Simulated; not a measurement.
Rock-salt CaTe, treated with HSE06 (plane waves, PAW).

Settings: plane-wave cutoff 460 eV, 8×8×8 k mesh, Fermi–Dirac smearing 0.01 eV, scalar-relativistic PAW data made under PBE.

A third-order Birch–Murnaghan fit to the energies gives V0 = 32.442 Å³/atom, B0 = 39.4 GPa, B′ = 4.1.

```
V (Å³/atom)  P (GPa)
-----------  -------
30.776           ___
31.298         1.519
32.395         0.056
33.205        -0.874
34.015           ___
```

**Question.** Estimate the withheld pressures from this fit; the answers are the runs' own values.

**Answer.** 
- 30.776, P (GPa): 2.309
- 34.015, P (GPa): -1.693

The formula P = (3/2) B0 (x^(7/3) − x^(5/3)) [1 + (3/4)(B′ − 4)(x^(2/3) − 1)] with x = V0/V meets the computed pressures within 0.01 GPa when these rounded values are put in.

Measured, for comparison: bulk modulus 41.8 GPa (temperature not stated, no zero-point or thermal correction; as tabulated in Roshan et al. (2021), arXiv:2110.13857); equilibrium volume per atom 31.98 Å³/atom (room temperature, no zero-point or thermal correction; as tabulated in Lucero et al. (2012), arXiv:1111.4515). Computed (rounded) less measured: bulk modulus -6 %, equilibrium volume per atom +1.4 %.

Spin–orbit coupling is not included.

Static lattice: no zero-point or thermal effects.
